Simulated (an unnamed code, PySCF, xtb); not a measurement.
Diatomic BH, closed-shell singlet (the spin of the measured ground state).

The constants come from a fifth-degree fit in 1/R (seven points, main isotopes). In def2 and cc sets the state is the lowest found near the PBE0 minimum, followed along R. The singlet is held restricted. HF and MP2 rows in def2 and cc sets belong to the determinant that coupled cluster picked by its CCSD energy.

Run with the unnamed code (Gaussian basis) for Hartree–Fock, density functionals and correlated methods; PySCF for 3-21G rows, 6-31G* rows, STO-3G rows; xtb for the GFN methods. Values without a source in brackets are computed.

```
level                                  r_e (Å)  ω_e (cm⁻¹)  α_e (cm⁻¹)  ω_e x_e (cm⁻¹)  D_e (eV)  dipole (D)
-------------------------------------  -------  ----------  ----------  --------------  --------  ----------
GFN1-xTB                                 1.247        2229        0.36              22         -           -
HF/STO-3G                                1.213        2935        0.19              23         -        0.99
HF/3-21G                                 1.229        2456        0.45              57         -        1.60
HF/def2-TZVPP                            1.221        2491        0.37              44         -           -
HF/def2-QZVPP                            1.220        2488        0.38              43         -           -
HF/aug-cc-pV5Z                           1.220        2489        0.38              43         -           -
SVWN5/def2-TZVPP                         1.257        2232        0.41              45      3.90        1.55
PBE/def2-TZVPP                           1.252        2245        0.41              46      3.52        1.51
BP86/6-31G*                              1.265        2220        0.42              46         -        1.19
r2SCAN/def2-TZVPP                        1.242        2304        0.42              47      3.44        1.58
B97M-V/def2-TZVPP                        1.240        2236        0.45              44      3.65        1.46
B3LYP/def2-TZVPP                         1.232        2353        0.42              47      3.64        1.60
PBE0/def2-TZVPP                          1.241        2330        0.40              44      3.49        1.59
CAM-B3LYP/def2-TZVPP                     1.229        2389        0.40              45      3.61        1.66
wB97X-V/def2-TZVPP                       1.237        2371        0.38              43      3.60        1.65
wB97M-V/def2-TZVPP                       1.230        2364        0.41              47      3.71        1.56
MP2/aug-cc-pVTZ                          1.227        2429        0.39              45         -           -
MP2/aug-cc-pV5Z                          1.224        2438        0.39              45         -           -
MP2/CBS(aug-cc-pVQZ, aug-cc-pV5Z)        1.224        2439        0.39              45         -           -
SCS-MP2/def2-TZVPP                       1.226        2435        0.39              46         -           -
SCS-MP2/def2-QZVPP                       1.225        2431        0.40              46         -           -
SCS-MP2/aug-cc-pV5Z                      1.224        2433        0.40              46         -           -
CCSD/aug-cc-pVQZ                         1.232        2368        0.42              48      3.64           -
CCSD/def2-QZVPP                          1.232        2368        0.42              49      3.63           -
CCSD/aug-cc-pV5Z                         1.232        2370        0.42              48      3.65           -
CCSD(T)/aug-cc-pVTZ                      1.235        2349        0.42              49      3.62           -
CCSD(T)/def2-QZVPP                       1.233        2357        0.42              49      3.65           -
CCSD(T)/aug-cc-pV5Z                      1.233        2360        0.42              49      3.67           -
CCSD(T)/CBS(def2-TZVPP, def2-QZVPP)      1.233        2356        0.42              50      3.68           -
CCSD(T)/CBS(aug-cc-pVQZ, aug-cc-pV5Z)    1.232        2361        0.42              49      3.67           -
```

D_e counts from each atom's lowest state at the same level, without counterpoise or zero-point energy.

Cores are frozen in the correlated methods. CBS(a, b) extrapolates the correlation energy as X⁻³ and adds the Hartree–Fock energy of set b. Rows in 3-21G, 6-31G*, STO-3G carry no dispersion term and start afresh at each structure (6-31G* with six Cartesian d functions).

Doubts at one or more of the structures used: a restricted determinant that unrestricted orbitals would lower (HF/def2-TZVPP, HF/def2-QZVPP, HF/aug-cc-pV5Z, MP2/aug-cc-pVTZ, MP2/aug-cc-pV5Z, MP2/CBS(aug-cc-pVQZ, aug-cc-pV5Z), SCS-MP2/def2-TZVPP, SCS-MP2/def2-QZVPP, SCS-MP2/aug-cc-pV5Z, CCSD/aug-cc-pVQZ, CCSD/def2-QZVPP, CCSD/aug-cc-pV5Z, CCSD(T)/aug-cc-pVTZ, CCSD(T)/def2-QZVPP, CCSD(T)/aug-cc-pV5Z, CCSD(T)/CBS(def2-TZVPP, def2-QZVPP), CCSD(T)/CBS(aug-cc-pVQZ, aug-cc-pV5Z)).

Measured for the ground state: r_e 1.2324 Å [Huber and Herzberg (1979), NIST Chemistry WebBook]. ω_e 2366.7 cm-1, ω_e x_e 49.34 cm-1, B_e 12.026 cm-1, α_e 0.42157 cm-1 [Irikura, J. Phys. Chem. Ref. Data 36, 389 (2007)]. D_0 3.539 ± 0.026 eV (a handbook's tabulated 298 K bond energy less 3RT/2; such tables hold older values) [Luo, bond dissociation energies, CRC Handbook]. dipole 1.27 D [compilation of Liu, Meijer and Pérez-Ríos].

The unnamed code is a program for electronic structure.
